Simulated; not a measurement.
**Rock-salt LiI: how far can PBE be trusted?**

Programs: an electronic-structure code.

```csv
property,PBE,LDA,HSE06,reference,PBE less reference
lattice constant a (Å),6.020,5.805,5.985,–,–
bulk modulus B0 (GPa),19.8,25.7,20.6,24,-17.5 %
cohesive energy (eV/atom),2.66,3.09,2.69,2.82,not scored
"band gap (eV), at the measured cell, all with SOC",3.92,3.68,4.91,6.4*,-2.48 eV
enthalpy of formation (eV/atom),-1.202,-1.246,-1.330,-1.400*,+0.198 eV/atom
```

PBE is well off the measurement for the bulk modulus (-17.5 %, at least halved by LDA); band gap (-2.48 eV); formation enthalpy (+0.198 eV/atom, at least halved by HSE06). Where no measured value is used, PBE differs from HSE06 by +0.58 % in the lattice constant a.

A star marks values at room or unstated temperature without corrections; heat and zero-point motion as a rule enlarge cells and lower moduli and gaps.

Low-temperature values still hold zero-point motion unless their source removed it.

Called well off clearly beyond 10.7 % for the bulk modulus, 0.90 eV for the band gap, 0.120 eV/atom for the formation enthalpy (bounds picked here from the quality of each reference).

Not scored: cohesive energy (sources at odds).

The references are measured values: bulk modulus low temperature, cohesive energy corrected to a static lattice, band gap unstated, formation enthalpy room temperature, unchecked.

Unless a row names a cell, each level is at its own relaxed cell.

Density-functional gaps are differences of (generalised) Kohn–Sham levels.

Caveats: an element that serves as reference relaxed to a cell well above its measured volume (PBE). The program's density-functional and Hartree–Fock values are scalar-relativistic unless marked +SOC, with PAW data made under PBE.

References as tabulated in Doll and Stoll (1998), arXiv:cond-mat/9801031; Aguado et al. (1998), arXiv:cond-mat/9809176; Wang et al. (2021), doi:10.1038/s41598-021-94550-5.
